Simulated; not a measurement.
La2O3 (La2O3 or Ni2Al3 type, P-3m1), PBE in a plane-wave PAW code, all energies at zero smearing, with the estimated change up to a 700 eV cutoff added, with one set of potentials and settings (totals compare only within such a set). Cell of 5 atoms (2 La, 3 O): -14212.508 eV.

```csv
element,reference phase,E (eV/atom)
La,"P6_3/mmc, 4 atoms in the cell",-6250.3045
O,"C2/m, 4 atoms in the cell, spin-polarised",-565.0042
```

Formation energy per atom, worked out: (-14212.508 − 2×(-6250.3045) − 3×(-565.0042))/5 = -3.377 eV/atom (-326 kJ per mol of atoms), at 0 K, without zero-point energy or fitted corrections.

Measured, for comparison: ΔH_f (eV/atom) -3.72 [room temperature; 298 K; as given in Yubo Zhang, Daniil A. Kitchaev, Julia Yang et al., npj Computational Materials (2018), doi:10.1038/s41524-018-0065-z] against -3.38. The calculation is for a static lattice.

The PBE relaxation kept the symmetry of its start. The references are the lowest solids computed at this level, not always the standard phases (solids in place of the gases). Scalar-relativistic: spin–orbit coupling is off unless named, which matters more the heavier the elements.

Potentials: the earlier of the program's two PAW sets.
